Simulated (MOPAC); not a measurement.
Input for MOPAC: PM7 on H2S (SMILES S).

```
PM7 1SCF PRECISE CHARGE=0 THREADS=1
H2S

S      0.13484031 1    -0.64872581 1     3.37926159 1
H     -0.00962753 1     0.60133221 1     3.84728323 1
H      1.47484079 1    -0.58356720 1     3.43146879 1
```

Program output:

```
*******************************************************************************
 **                                                                           **
 **                              MOPAC v23.2.5                                **
 **                                                                           **
 *******************************************************************************
 ** MOPAC's Digital Object Identifier: https://doi.org/10.5281/zenodo.6511958 **
 **                                                                           **
 ** Please cite the open-source release paper for use of this MOPAC version:  **
 ** J. E. Moussa and J. J. P. Stewart (2026)                                  **
 ** MOPAC: An open-source semiempirical molecular orbital program             **
 ** J. Open Source Softw., 11(119), 8025, https://doi.org/10.21105/joss.08025 **
 *******************************************************************************

                              PM7 CALCULATION RESULTS

 *******************************************************************************
 *  PM7        - The PM7 Hamiltonian to be used
 *
 *
 *
 *                 CHARGE ON SYSTEM = 0
 *
 *
 *
 *  PRECISE    - TIGHTER CRITERIA TO BE USED
 *  1SCF       - DO 1 SCF AND THEN STOP
 *  THREADS=1  - MULTI-THREADING NOT USED
 *  T=         - A TIME OF 172800.0 SECONDS REQUESTED
 *  DUMP=N     - RESTART FILE WRITTEN EVERY 7200.0 SECONDS REQUESTED
 *******************************************************************************
PM7 1SCF PRECISE CHARGE=0 THREADS=1
 H2S

   ATOM   CHEMICAL          X               Y               Z
  NUMBER   SYMBOL      (ANGSTROMS)     (ANGSTROMS)     (ANGSTROMS)

     1       S          0.13484031  *  -0.64872581  *   3.37926159  *
     2       H         -0.00962753  *   0.60133221  *   3.84728323  *
     3       H          1.47484079  *  -0.58356720  *   3.43146879  *



          CARTESIAN COORDINATES

    NO.       ATOM           X           Y           Z

     1         S          0.1348     -0.6487      3.3793
     2         H         -0.0096      0.6013      3.8473
     3         H          1.4748     -0.5836      3.4315

 General Reference for PM7:
 "Optimization of Parameters for Semiempirical Methods VI: More Modifications to the
 NDDO Approximations and Re-optimization of Parameters", J. J. P. Stewart, J. Mol. Mod., 1:32, 19 (2013)
 https://link.springer.com/article/10.1007/s00894-012-1667-x

           Empirical Formula: H2 S  =     3 atoms



      MOLECULAR POINT GROUP   :   C2v


      RHF CALCULATION, NO. OF DOUBLY OCCUPIED LEVELS = 4


 -------------------------------------------------------------------------------
 PM7 1SCF PRECISE CHARGE=0 THREADS=1
 H2S



     1SCF WAS SPECIFIED, SO BFGS WAS NOT USED
     SCF FIELD WAS ACHIEVED


                              PM7 CALCULATION
                                                       MOPAC v23.2.5 Linux




          FINAL HEAT OF FORMATION =         -3.27978 KCAL/MOL =     -13.72260 KJ/MOL


          COSMO AREA              =         61.20 SQUARE ANGSTROMS
          COSMO VOLUME            =         44.23 CUBIC ANGSTROMS

          IONIZATION POTENTIAL    =          9.370327 EV
          HOMO LUMO ENERGIES (EV) =         -9.370 -0.838
          NO. OF FILLED LEVELS    =          4
          MOLECULAR WEIGHT        =         34.0758         POINT GROUP:  C2v

          MOLECULAR DIMENSIONS (Angstroms)

            Atom       Atom       Distance
            H     3    H     2     1.94436
            S     1    H     3     0.92598
            S     1    H     2     0.00000


          SCF CALCULATIONS        =          1





   ATOM   CHEMICAL          X               Y               Z
  NUMBER   SYMBOL      (ANGSTROMS)     (ANGSTROMS)     (ANGSTROMS)

     1       S          0.13484031  *  -0.64872581  *   3.37926159  *
     2       H         -0.00962753  *   0.60133221  *   3.84728323  *
     3       H          1.47484079  *  -0.58356720  *   3.43146879  *

                             CARTESIAN COORDINATES

   1    S        0.134840310    -0.648725810     3.379261590
   2    H       -0.009627530     0.601332210     3.847283230
   3    H        1.474840790    -0.583567200     3.431468790


           Empirical Formula: H2 S  =     3 atoms



      MOLECULAR POINT GROUP   :   C2v


                  EIGENVALUES
 -27.02353 -14.22141 -11.76227  -9.37033  -0.83834  -0.25924  -0.14577   0.00756
   0.03489   2.78890   3.36483


              NET ATOMIC CHARGES AND DIPOLE CONTRIBUTIONS

  ATOM NO.   TYPE          CHARGE      No. of ELECS.   s-Pop       p-Pop       d-Pop
    1          S          -0.327074        6.3271     1.87661     4.30593     0.14453
    2          H           0.163537        0.8365     0.83646
    3          H           0.163538        0.8365     0.83646
 DIPOLE           X         Y         Z       TOTAL
 POINT-CHG.     0.939     1.033     0.409     1.455
 HYBRID         0.219     0.241     0.095     0.339
 SUM            1.158     1.274     0.504     1.794


          ATOMIC ORBITAL ELECTRON POPULATIONS

     Atom    s        px        py        pz      x^2-y^2     xz        z^2       yz        xy
    1  S   1.87661   1.13835   1.27389   1.89369   0.08791   0.00262   0.02654   0.02468   0.00279
    2  H   0.83646
    3  H   0.83646

 **********************
 *                    *
 * JOB ENDED NORMALLY *
 *                    *
 **********************




 == MOPAC DONE ==
```

The run finished.

Cost: about 0.03 core-seconds (a rough figure).
